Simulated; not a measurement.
**LiNa− (doublet): correlated methods under varied settings at distance Li1–Na2 = 3.024 Å**

What do other methods and options give for LiNa− (doublet) at this geometry, and how long do they take?

Program: an electronic-structure code, Gaussian basis. Level of theory: the settings change from run to run. These are calculated values, not measurements.

38 further runs of the same task are left out: 20 for a known fault of the program, 11 that didn't finish, 7 set aside as unsound or not needed.

### Step 1. The geometry

The geometry derives from a PBE0/def2-TZVPD stationary point (not a proven minimum). One bond is set to the value named and the two fragments are kept rigid.

2 atoms, charge -1, spin multiplicity 2.

Atoms are counted from 1 here; the program's logs count them from 0.

No contacts short enough for the rule that draws bonds.

### Step 2. MRCISD+Q(3,5)/def2-SVPD

The input, in.yaml:

```yaml
crystal:
  periodic: [false, false, false]
  atoms:
    - {symbol: Li, position_ang: [0.000000, 0.000000, 0.000000]}
    - {symbol: Na, position_ang: [0.000000, 0.000000, 3.024000]}
basis:
  gaussian: {orbitals: def2-SVPD}
total_charge: -1
magnetization: {spin_polarized: false, initial_magnetization: 1}
correlation: {method: fic_mrcisd_q, electrons: valence, active_space: {window: {electrons: 3, orbitals: 5}, states: [{multiplicity: 2, weights: [0.5, 1]}], root: 0}}
accuracy: high
```

The run is started by

```bash
> dft run in.yaml --threads 1 --pin off --events-out ev --progress --plain --max-ram 2393MiB
```

Standard output (excerpt; [...] marks lines left out):

```text
Functional definition: HF
  name "HF"
  cite "Fock, Z. Phys. 61, 126 (1930) doi:10.1007/BF01340294"
  parent pbe
[...]
558 factors; integrals over basis functions are off by at most 3.5e-9 eV
[...]
mean field -4604.75043500 eV, -169.2214572745 hartree, gradient 3.6e-8 eV, S^2 0.750000; 15 other end points of the search recorded, 0 dependent functions left out
reference -4604.75043500 eV, -169.2214572745 hartree; 8, 7 occupied and 22, 23 virtual orbitals, 558 factors
state -4605.49364278 eV, -169.2487696564 hartree
state -4604.76213580 eV, -169.2218872707 hartree
contracted CI cycle   1: correlation 0.00000000 eV, 0.0000000000 hartree, residual 4.24e0 eV
contracted CI cycle   2: correlation -0.36573979 eV, -0.0134406894 hartree, residual 9.27e-1 eV
contracted CI cycle   3: correlation -0.40357515 eV, -0.0148311132 hartree, residual 4.41e-1 eV
contracted CI cycle   4: correlation -0.40931463 eV, -0.0150420353 hartree, residual 1.59e-1 eV
contracted CI cycle   5: correlation -0.41008781 eV, -0.0150704490 hartree, residual 5.78e-2 eV
contracted CI cycle   6: correlation -0.41018383 eV, -0.0150739776 hartree, residual 2.51e-2 eV
contracted CI cycle   7: correlation -0.41019805 eV, -0.0150745002 hartree, residual 8.35e-3 eV
contracted CI cycle   8: correlation -0.41020014 eV, -0.0150745771 hartree, residual 3.35e-3 eV
contracted CI cycle   9: correlation -0.41020042 eV, -0.0150745873 hartree, residual 1.28e-3 eV
[...]
contracted CI cycle   1: correlation 0.00000000 eV, 0.0000000000 hartree, residual 4.19e0 eV
contracted CI cycle   2: correlation -0.36448389 eV, -0.0133945358 hartree, residual 1.01e0 eV
contracted CI cycle   3: correlation -0.40218855 eV, -0.0147801565 hartree, residual 4.61e-1 eV
contracted CI cycle   4: correlation -0.40828762 eV, -0.0150042932 hartree, residual 1.92e-1 eV
contracted CI cycle   5: correlation -0.40937390 eV, -0.0150442135 hartree, residual 7.29e-2 eV
contracted CI cycle   6: correlation -0.40954232 eV, -0.0150504028 hartree, residual 3.63e-2 eV
contracted CI cycle   7: correlation -0.40957527 eV, -0.0150516137 hartree, residual 1.44e-2 eV
contracted CI cycle   8: correlation -0.40958150 eV, -0.0150518427 hartree, residual 5.57e-3 eV
contracted CI cycle   9: correlation -0.40958230 eV, -0.0150518719 hartree, residual 2.52e-3 eV
contracted CI cycle  10: correlation -0.40958245 eV, -0.0150518775 hartree, residual 9.57e-4 eV
contracted CI cycle  11: correlation -0.40958247 eV, -0.0150518783 hartree, residual 3.62e-4 eV
contracted CI cycle  12: correlation -0.40958248 eV, -0.0150518784 hartree, residual 1.40e-4 eV
contracted CI cycle  13: correlation -0.40958248 eV, -0.0150518785 hartree, residual 5.49e-5 eV
contracted CI cycle  14: correlation -0.40958248 eV, -0.0150518785 hartree, residual 2.28e-5 eV
contracted CI cycle  15: correlation -0.40958248 eV, -0.0150518785 hartree, residual 1.03e-5 eV
contracted CI cycle  16: correlation -0.40958248 eV, -0.0150518785 hartree, residual 3.66e-6 eV
state -4604.76213580 eV, -169.2218872707 hartree; corrected -4605.19358036 eV, -169.2377425659 hartree
Total energy: -4605.92091308 eV, -169.2644715502 hartree
```

It took 2.6 s on 1 thread of Arm Neoverse V1, shared host.

From the report: 15 determinants; active occupations (of the averaged states) 1.53, 0.91, 0.50, 0.04, 0.04.

### Step 3. BCCD(T) on UHF/6-31++G**

The input, in.yaml:

```yaml
crystal:
  periodic: [false, false, false]
  atoms:
    - {symbol: Li, position_ang: [0.000000, 0.000000, 0.000000]}
    - {symbol: Na, position_ang: [0.000000, 0.000000, 3.024000]}
basis:
  gaussian: {orbitals: "6-31++G**"}
total_charge: -1
magnetization: {spin_polarized: true, initial_magnetization: 1}
hamiltonian: {pseudopotentials: {relativity: none}}
correlation: {method: bccd_t, electrons: outside_noble_gas, diis_vectors: 1}
accuracy: high
output: {forces: true}
```

Same command.

Standard output (excerpt; [...] marks lines left out):

```text
Functional definition: HF
  name "HF"
  cite "Fock, Z. Phys. 61, 126 (1930) doi:10.1007/BF01340294"
  parent pbe
[...]
673 factors; integrals over basis functions are off by at most 3.6e-9 eV
[...]
mean field -4606.53864887 eV, -169.2871729218 hartree, gradient 2.9e-8 eV, S^2 1.184325; 29 other end points of the search recorded, 0 dependent functions left out
determinant -4606.53864887 eV, -169.2871729218 hartree, with singles and doubles -4607.28853471 eV, -169.3147307181 hartree
determinant -4606.27432581 eV, -169.2774592285 hartree, with singles and doubles -4607.20037325 eV, -169.3114908444 hartree
determinant -4606.26574776 eV, -169.2771439912 hartree, with singles and doubles -4607.16654831 eV, -169.3102478007 hartree
determinant -4606.24063363 eV, -169.2762210637 hartree, with singles and doubles -4607.24857933 eV, -169.3132623853 hartree
[...]
determinant -4606.23440834 eV, -169.2759922887 hartree, with singles and doubles -4607.26101451 eV, -169.3137193697 hartree
6 core orbitals not correlated: weight in the atoms' cores, before any rotation towards them, 1.000 or more for the frozen orbitals, at most 0.000 for the correlated occupied ones
reference -4606.53864887 eV, -169.2871729218 hartree; 2, 1 occupied and 34, 35 virtual orbitals, 673 factors
second order -0.33242841 eV of doubles, -0.00000000 eV of singles
cycle   1  -0.80213868 eV  change   -3.7e-2 eV  update   3.9e-2
[...]
cycle  71  -0.75245153 eV  change  -1.7e-11 eV  update  1.8e-10
perturbative correction -0.02727055 eV, -0.0010021742 hartree
[...]
Total energy: -4607.31837095 eV, -169.3158271798 hartree
Atom 0 at     0.000000     0.000000     0.000000 Å, force    -0.000000     0.000000    -0.253182 eV/Å
Atom 1 at     0.000000     0.000000     3.024000 Å, force     0.000000    -0.000000     0.253182 eV/Å
Dipole moment:     0.000000     0.000000     0.729536 e Å
```

Wall time 13 s (1 thread of Arm Neoverse V1, shared host).

From the report: ⟨S²⟩ of the determinant 1.184 (pure doublet: 0.75); correlation -0.7797 eV; largest double amplitude 0.11.

### Step 4. MRCISD+Q(relaxed)(3,2)/def2-SVP

The input, in.yaml:

```yaml
crystal:
  periodic: [false, false, false]
  atoms:
    - {symbol: Li, position_ang: [0.000000, 0.000000, 0.000000]}
    - {symbol: Na, position_ang: [0.000000, 0.000000, 3.024000]}
basis:
  gaussian: {orbitals: def2-SVP}
total_charge: -1
magnetization: {spin_polarized: false, initial_magnetization: 1}
hamiltonian: {pseudopotentials: {relativity: scalar}}
correlation: {method: fic_mrcisd_q_relaxed, electrons: all, active_space: {window: {electrons: 3, orbitals: 2}}}
```

Same command.

Standard output (excerpt; [...] marks lines left out):

```text
Functional definition: HF
  name "HF"
  cite "Fock, Z. Phys. 61, 126 (1930) doi:10.1007/BF01340294"
  parent pbe
[...]
264 factors; integrals over basis functions are off by at most 2.1e-4 eV
[...]
mean field -4609.90862890 eV, -169.4110174039 hartree, gradient 6.7e-6 eV, S^2 0.750000; 2 other end points of the search recorded, 0 dependent functions left out
reference -4609.90862890 eV, -169.4110174039 hartree; 8, 7 occupied and 16, 17 virtual orbitals, 264 factors
state -4609.90862890 eV, -169.4110174039 hartree
contracted CI cycle   1: correlation 0.00000000 eV, 0.0000000000 hartree, residual 4.77e0 eV
contracted CI cycle   2: correlation -0.90413576 eV, -0.0332263762 hartree, residual 2.07e0 eV
contracted CI cycle   3: correlation -1.03408267 eV, -0.0380018372 hartree, residual 7.59e-1 eV
contracted CI cycle   4: correlation -1.06201642 eV, -0.0390283837 hartree, residual 3.68e-1 eV
contracted CI cycle   5: correlation -1.06778441 eV, -0.0392403534 hartree, residual 2.02e-1 eV
contracted CI cycle   6: correlation -1.06890696 eV, -0.0392816063 hartree, residual 9.30e-2 eV
contracted CI cycle   7: correlation -1.06919076 eV, -0.0392920359 hartree, residual 5.05e-2 eV
contracted CI cycle   8: correlation -1.06926847 eV, -0.0392948916 hartree, residual 2.44e-2 eV
contracted CI cycle   9: correlation -1.06928581 eV, -0.0392955288 hartree, residual 1.38e-2 eV
contracted CI cycle  10: correlation -1.06928920 eV, -0.0392956533 hartree, residual 4.03e-3 eV
contracted CI cycle  11: correlation -1.06928975 eV, -0.0392956737 hartree, residual 1.98e-3 eV
contracted CI cycle  12: correlation -1.06928984 eV, -0.0392956767 hartree, residual 8.60e-4 eV
state -4609.90862890 eV, -169.4110174039 hartree; corrected -4611.14572330 eV, -169.4564797846 hartree
Total energy: -4611.14572330 eV, -169.4564797846 hartree
Relativity: scalar
```

It took 0.36 s on 1 thread of Arm Neoverse V1, shared host.

From the report: 2 determinants; active occupations 2.00, 1.00.

### Step 5. CISDT/pcseg-2

The input, in.yaml:

```yaml
crystal:
  periodic: [false, false, false]
  atoms:
    - {symbol: Li, position_ang: [0.000000, 0.000000, 0.000000]}
    - {symbol: Na, position_ang: [0.000000, 0.000000, 3.024000]}
basis:
  gaussian: {orbitals: pcseg-2}
total_charge: -1
magnetization: {spin_polarized: false, initial_magnetization: 1}
correlation: {active_space: {ras: {orbitals: [1, 1, 26], electrons: 3, max_holes: 3, max_particles: 3}, fixed_orbitals: true}}
accuracy: high
output: {forces: true}
```

Launched as before.

Standard output (excerpt; [...] marks lines left out):

```text
Functional definition: HF
  name "HF"
  cite "Fock, Z. Phys. 61, 126 (1930) doi:10.1007/BF01340294"
  parent pbe
[...]
592 factors; integrals over basis functions are off by at most 3.8e-9 eV
[...]
mean field -4606.36386243 eV, -169.2807496386 hartree, gradient 2.2e-8 eV, S^2 0.750000; 11 other end points of the search recorded, 0 dependent functions left out
reference -4606.36386243 eV, -169.2807496386 hartree; 8, 7 occupied and 26, 27 virtual orbitals, 592 factors
state -4607.41001570 eV, -169.3191950623 hartree
[...]
Total energy: -4607.41001570 eV, -169.3191950623 hartree
Atom 0 at     0.000000     0.000000     0.000000 Å, force    -0.000000     0.000000    -0.269483 eV/Å
Atom 1 at     0.000000     0.000000     3.024000 Å, force    -0.000000    -0.000000     0.269483 eV/Å
Dipole moment:    -0.000000     0.000000     0.934023 e Å
```

Run time: 1.3 s. Hardware: 1 thread of Arm Neoverse V1, shared host.

From the report: 2,988 determinants.

### Step 6. CCSDT(Q)/B on UHF/def2-TZVP

The input, in.yaml:

```yaml
crystal:
  periodic: [false, false, false]
  atoms:
    - {symbol: Li, position_ang: [0.000000, 0.000000, 0.000000]}
    - {symbol: Na, position_ang: [0.000000, 0.000000, 3.024000]}
basis:
  gaussian: {orbitals: def2-TZVP}
total_charge: -1
magnetization: {spin_polarized: true, initial_magnetization: 1}
correlation: {method: ccsdt_q_b, electrons: outside_noble_gas}
scf: {lower_state_search: full}
```

Launched as before.

Standard output (excerpt; [...] marks lines left out):

```text
Functional definition: HF
  name "HF"
  cite "Fock, Z. Phys. 61, 126 (1930) doi:10.1007/BF01340294"
  parent pbe
[...]
694 factors; integrals over basis functions are off by at most 1.6e-7 eV
[...]
mean field -4606.77074331 eV, -169.2957022353 hartree, gradient 6.3e-6 eV, S^2 1.152939; 29 other end points of the search recorded, 0 dependent functions left out
determinant -4606.77074331 eV, -169.2957022353 hartree, with singles and doubles -4607.53964289 eV, -169.3239587736 hartree
determinant -4606.44961362 eV, -169.2839009369 hartree, with singles and doubles -4607.48179339 eV, -169.3218328438 hartree
determinant -4606.42160711 eV, -169.2828717166 hartree, with singles and doubles -4607.46068226 eV, -169.3210570239 hartree
determinant -4606.00134718 eV, -169.2674274490 hartree, with singles and doubles -4606.52987995 eV, -169.2868506702 hartree
[...]
determinant -4606.77074331 eV, -169.2957022353 hartree, with singles and doubles -4607.55617166 eV, -169.3245661949 hartree
determinant -4606.44961362 eV, -169.2839009369 hartree, with singles and doubles -4607.51008504 eV, -169.3228725428 hartree
determinant -4606.42160711 eV, -169.2828717166 hartree, with singles and doubles -4607.47532066 eV, -169.3215949754 hartree
6 core orbitals not correlated: weight in the atoms' cores, before any rotation towards them, 1.000 or more for the frozen orbitals, at most 0.000 for the correlated occupied ones
reference -4606.77074331 eV, -169.2957022353 hartree; 2, 1 occupied and 38, 39 virtual orbitals, 694 factors
second order -0.33729339 eV of doubles, -0.00000000 eV of singles
cycle   1  -0.47763539 eV  change   -1.4e-1 eV  update   8.4e-2
[...]
cycle  21  -0.80928938 eV  change   -1.2e-7 eV  update   1.5e-7
perturbative correction 0.00000000 eV, 0.0000000000 hartree
Total energy: -4607.58003269 eV, -169.3254430714 hartree
```

It took 11 s on 1 thread of Arm Neoverse V1, shared host.

From the report: ⟨S²⟩ of the determinant 1.153 (pure doublet: 0.75); correlation -0.8093 eV; T1 0.121; largest double amplitude 0.14.

[end of part 1 of 2]
